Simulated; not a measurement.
Diatomic N2, closed-shell singlet (the spin of the measured ground state).

Constants: fifth-degree fit in 1/R to seven points, most abundant isotopes. In def2 and cc sets the state is the lowest found near the PBE0 minimum, followed along R. The singlet is held restricted.

Cores are frozen in the correlated methods. CBS: X⁻³ extrapolation of the correlation energy, Hartree–Fock from the larger set.

The values were computed with an electronic-structure code (Gaussian basis) for Hartree–Fock, density functionals and correlated methods. Each number belongs to the level named beside it.

Quantity: ω_e, from seven points a level.

Costs are ratios of core time to PBE/def2-TZVPP (roughly 3 s), for whole runs (searches for the state included, and forces where a run took them) on one shared machine, so rough; each error counts from the measured 2358.6 cm⁻¹ [Irikura, J. Phys. Chem. Ref. Data 36, 389 (2007)].

A star marks coupled-cluster runs past 200 virtual orbitals, where the program's memory plan changes under this machine's limit, so their costs aren't comparable with smaller runs.

```csv
level,basis functions,cost,error (cm⁻¹)
SVWN5/def2-TZVPP,62,×1,45
PBE/def2-TZVPP,62,×1,-5
BHLYP/def2-TZVPP,62,×1,232
B2PLYP/def2-TZVPP,62,×2,-10
r2SCAN/def2-TZVPP,62,×2,74
CCSD(T)/def2-TZVPP,62,×3,-10
CCSD(T)/aug-cc-pVTZ,92,×8,-19
CCSD(T)/def2-QZVPP,114,×20,-2
"CCSD(T)/CBS(def2-TZVPP, def2-QZVPP)",-,×20,7
CCSD(T)/aug-cc-pVQZ,160,×30,-4
CCSD(T)/aug-cc-pV5Z,254,×300*,1
"CCSD(T)/CBS(aug-cc-pVQZ, aug-cc-pV5Z)",-,×400*,4
```

With a budget of 100 times the cost of PBE/def2-TZVPP, the closest level: CCSD(T)/def2-QZVPP, at -2 cm⁻¹; next is CCSD(T)/aug-cc-pVQZ at -4 cm⁻¹.

What the step from CCSD(T)/aug-cc-pVTZ to CCSD(T)/aug-cc-pVQZ costs and buys: 92 to 160 functions, cost ×4 (rough); the error goes from -19 to -4 cm⁻¹.

The program is a first-principles code.
